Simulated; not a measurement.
# AlSO+ (singlet): correlated methods under varied settings, part 2 of 2

Gaussian basis; the settings change from run to run.

### Step 8. BCCD(T) on RHF/6-31++G**

in.yaml reads:

```yaml
crystal:
  periodic: [false, false, false]
  atoms:
    - {symbol: Al, position_ang: [0.000000, 0.000000, 1.679600]}
    - {symbol: O, position_ang: [0.000000, 0.000000, -0.041100]}
    - {symbol: S, position_ang: [0.000000, 0.000000, -1.638500]}
basis:
  gaussian: {orbitals: "6-31++G**"}
total_charge: 1
magnetization: {spin_polarized: false}
correlation: {method: bccd_t, electrons: outside_noble_gas}
```

Launch:

```bash
> dft run in.yaml --threads 1 --pin off --events-out ev --progress --plain --max-ram 2393MiB
```

Log:

```text
Functional definition: HF
  name "HF"
  cite "Fock, Z. Phys. 61, 126 (1930) doi:10.1007/BF01340294"
  parent pbe
  exchange = exact_x
  correlation = 0
542 factors; integrals over basis functions are off by at most 6.4e-4 eV
mean field evaluation 1: about -19408.0770 eV, gradient 6.8e1 eV
mean field evaluation 2: about -19408.4230 eV, gradient 6.8e1 eV
mean field evaluation 4: about -19417.1571 eV, gradient 2.6e1 eV
mean field evaluation 8: about -19426.1784 eV, gradient 1.2e1 eV
mean field evaluation 16: about -19426.8683 eV, gradient 9.0e-7 eV
mean field evaluation 32: about -19426.8681 eV, gradient 2.2e-1 eV
mean field evaluation 64: about -19420.6146 eV, gradient 3.7e-6 eV
mean field evaluation 96: about -19426.8682 eV, gradient 1.5e-1 eV
mean field evaluation 128: about -19426.8259 eV, gradient 5.5e-1 eV
mean field evaluation 160: about -19426.8683 eV, gradient 1.0e-2 eV
mean field evaluation 192: about -19353.0920 eV, gradient 1.6e2 eV
mean field evaluation 224: about -19413.6463 eV, gradient 4.1e-2 eV
mean field evaluation 256: about -19426.8683 eV, gradient 4.6e-4 eV
mean field evaluation 288: about -19416.8199 eV, gradient 4.1e-1 eV
mean field evaluation 320: about -19411.5925 eV, gradient 2.6e0 eV
mean field -19426.86832510 eV, -713.9242429430 hartree, gradient 5.2e-6 eV, S^2 0.000000; 6 other end points of the search recorded, 0 dependent functions left out; unrestricted orbitals would lower it
determinant -19426.86832510 eV, -713.9242429430 hartree, with singles and doubles -19436.94193389 eV, -714.2944412379 hartree
determinant -19420.61456089 eV, -713.6944213475 hartree, with singles and doubles -19431.00659313 eV, -714.0763214881 hartree
determinant -19426.86832510 eV, -713.9242429430 hartree, with singles and doubles -19436.94294851 eV, -714.2944785246 hartree
determinant -19420.61456089 eV, -713.6944213475 hartree, with singles and doubles -19431.00236627 eV, -714.0761661539 hartree
unrestricted determinant -19428.36668817 eV, -713.9793067703 hartree, S^2 1.0224
11 core orbitals not correlated: weight in the atoms' cores, before any rotation towards them, 1.000 or more for the frozen orbitals, at most 0.000 for the correlated occupied ones
reference -19426.86832510 eV, -713.9242429430 hartree; 7, 7 occupied and 47, 47 virtual orbitals, 542 factors
second order -9.38000880 eV of doubles, -0.00000000 eV of singles
cycle   1  -10.01233346 eV  change    6.2e-2 eV  update   3.2e-2
cycle   2  -10.02486076 eV  change   -1.3e-2 eV  update   1.6e-2
cycle   3  -10.03398426 eV  change   -9.1e-3 eV  update   4.4e-3
cycle   4  -10.02939963 eV  change    4.6e-3 eV  update   2.6e-3
cycle   5  -10.03285217 eV  change   -3.5e-3 eV  update   2.0e-3
cycle   6  -10.03502324 eV  change   -2.2e-3 eV  update   9.2e-4
cycle   7  -10.03526249 eV  change   -2.4e-4 eV  update   3.7e-4
cycle   8  -10.03539594 eV  change   -1.3e-4 eV  update   1.9e-4
cycle   9  -10.03545565 eV  change   -6.0e-5 eV  update   7.3e-5
cycle  10  -10.03546109 eV  change   -5.4e-6 eV  update   2.8e-5
cycle  11  -10.03543097 eV  change    3.0e-5 eV  update   1.3e-5
cycle  12  -10.03544227 eV  change   -1.1e-5 eV  update   5.3e-6
perturbative correction -0.47735855 eV, -0.0175426030 hartree
Total energy: -19437.38112591 eV, -714.3105812472 hartree
```

Wall time 4 s (1 thread of INTEL XEON PLATINUM 8581C at 2.10GHz, shared host).

From the report: correlation -10.5128 eV; largest double amplitude 0.13.

### Step 9. CISD/6-31G*

in.yaml reads:

```yaml
crystal:
  periodic: [false, false, false]
  atoms:
    - {symbol: Al, position_ang: [0.000000, 0.000000, 1.679600]}
    - {symbol: O, position_ang: [0.000000, 0.000000, -0.041100]}
    - {symbol: S, position_ang: [0.000000, 0.000000, -1.638500]}
basis:
  gaussian: {orbitals: "6-31G*"}
total_charge: 1
correlation: {active_space: {ras: {orbitals: [7, 0, 35], electrons: 14, max_holes: 2, max_particles: 2}, fixed_orbitals: true}}
output: {forces: true}
```

Same command.

Log:

```text
Functional definition: HF
  name "HF"
  cite "Fock, Z. Phys. 61, 126 (1930) doi:10.1007/BF01340294"
  parent pbe
  exchange = exact_x
  correlation = 0
460 factors; integrals over basis functions are off by at most 7.4e-4 eV
mean field evaluation 1: about -19408.5921 eV, gradient 6.5e1 eV
mean field evaluation 2: about -19408.9264 eV, gradient 6.4e1 eV
mean field evaluation 4: about -19417.2089 eV, gradient 2.5e1 eV
mean field evaluation 8: about -19426.0784 eV, gradient 1.2e1 eV
mean field evaluation 16: about -19426.7537 eV, gradient 2.3e-3 eV
mean field evaluation 32: about -19420.4945 eV, gradient 1.8e-2 eV
mean field evaluation 64: about -19421.1148 eV, gradient 4.9e0 eV
mean field evaluation 96: about -19415.4762 eV, gradient 1.8e1 eV
mean field evaluation 128: about -19426.7533 eV, gradient 2.2e-1 eV
mean field -19426.75365607 eV, -713.9200289341 hartree, gradient 2.1e-6 eV, S^2 0.000000; 6 other end points of the search recorded, 0 dependent functions left out
reference -19426.75365607 eV, -713.9200289341 hartree; 18, 18 occupied and 35, 35 virtual orbitals, 460 factors
state -19435.58002939 eV, -714.2443921708 hartree
the calculation of the forces begins
Total energy: -19435.58002939 eV, -714.2443921708 hartree
Atom 0 at     0.000000     0.000000     1.679600 Å, force    -0.000000     0.000000     3.950158 eV/Å
Atom 1 at     0.000000     0.000000    -0.041100 Å, force    -0.000000    -0.000000    -6.910277 eV/Å
Atom 2 at     0.000000     0.000000    -1.638500 Å, force     0.000000     0.000000     2.960119 eV/Å
Dipole moment:     0.000000    -0.000000    -0.271695 e Å
```

Wall time 3.5 s (1 thread of INTEL XEON PLATINUM 8581C at 2.10GHz, shared host).

From the report: 23,360 determinants.

### Step 10. HF/def2-SVP

in.yaml reads:

```yaml
crystal:
  periodic: [false, false, false]
  atoms:
    - {symbol: Al, position_ang: [0.000000, 0.000000, 1.679600]}
    - {symbol: O, position_ang: [0.000000, 0.000000, -0.041100]}
    - {symbol: S, position_ang: [0.000000, 0.000000, -1.638500]}
basis:
  gaussian: {orbitals: def2-SVP, point_charges: [{charge: 0.50, position_ang: [4.620, -0.412, 0.587]}]}
total_charge: 1
magnetization: {spin_polarized: false}
hamiltonian: {xc: hf}
output: {forces: true, orbitals: {seedname: orbitals}}
```

Launched as before.

Log:

```text
Functional definition: HF
  name "HF"
  cite "Fock, Z. Phys. 61, 126 (1930) doi:10.1007/BF01340294"
  parent pbe
  exchange = exact_x
  correlation = 0
444 factors; integrals over basis functions are off by at most 1.4e-3 eV
mean field evaluation 1: about -19401.3310 eV, gradient 6.3e1 eV
mean field evaluation 2: about -19401.4814 eV, gradient 6.2e1 eV
mean field evaluation 4: about -19409.3781 eV, gradient 2.6e1 eV
mean field evaluation 8: about -19418.3589 eV, gradient 1.2e1 eV
mean field evaluation 16: about -19418.9948 eV, gradient 7.6e-6 eV
mean field evaluation 32: about -19418.9682 eV, gradient 7.4e-2 eV
mean field evaluation 64: about -19418.8621 eV, gradient 4.3e0 eV
mean field evaluation 96: about -19412.4361 eV, gradient 5.8e1 eV
mean field evaluation 128: about -19418.9398 eV, gradient 3.3e-2 eV
mean field evaluation 160: about -19408.2266 eV, gradient 1.5e1 eV
mean field -19418.99477422 eV, -713.6348952850 hartree, gradient 7.1e-6 eV, S^2 0.000000; 2 other end points of the search recorded, 0 dependent functions left out
the calculation of the forces begins
reference -19418.99477422 eV, -713.6348952850 hartree; 18, 18 occupied and 32, 32 virtual orbitals, 444 factors
Total energy: -19418.99477422 eV, -713.6348952850 hartree
Atom 0 at     0.000000     0.000000     1.679600 Å, force    -0.130071     0.011599     3.491047 eV/Å
Atom 1 at     0.000000     0.000000    -0.041100 Å, force     0.046488    -0.004146    -7.998576 eV/Å
Atom 2 at     0.000000     0.000000    -1.638500 Å, force    -0.159653     0.014237     4.467704 eV/Å
Dipole moment:    -0.128184     0.011431    -0.465532 e Å
```

Run time: 0.66 s. Hardware: 1 thread of INTEL XEON PLATINUM 8581C at 2.10GHz, shared host.

### Step 11. The runs in one table

 † marks a result that the program doubts.

```csv
level,correlated,functions,energy (eV),time
CCSD(T) on RHF/6-31G,valence,35,-19431.5853,3.4 s
CCSD on RHF/cc-pVDZ †,outside noble gas,50,-19437.9237,2.7 s
MP2 on UHF/cc-pVDZ,all,50,-19438.3664,5.5 s
MP2 on UHF/cc-pVDZ,outside noble gas,50,-19437.9802,4.3 s
"NEVPT2(14,8)/cc-pVDZ (mean of several states, beside a point charge)",outside noble gas,50,-19439.0970,1.4 s
HF/cc-pVDZ,,50,-19427.7951,0.66 s
BCCD(T) on RHF/6-31++G**,outside noble gas,65,-19437.3811,4 s
CISD/6-31G*,outside noble gas,53,-19435.5800,3.5 s
HF/def2-SVP (beside a point charge),,50,-19418.9948,0.66 s
```

### Step 12. Results

This closing draws on all 2 parts.

| quantity | value |
| --- | --- |
| runs | 9 |
| quickest | HF/cc-pVDZ, 0.66 s |
| slowest | MP2 on UHF/cc-pVDZ, 5.5 s |

**Reading.** Total energies in different bases, with other cores or another treatment of relativity can't be set against each other. MP2 on UHF/cc-pVDZ took 8 times as long as HF/cc-pVDZ; the jobs differ in more than the method.

Hardware for the timed runs behind this: one thread of Intel Xeon Platinum 8581C. The machines were shared, and the program was a development build.
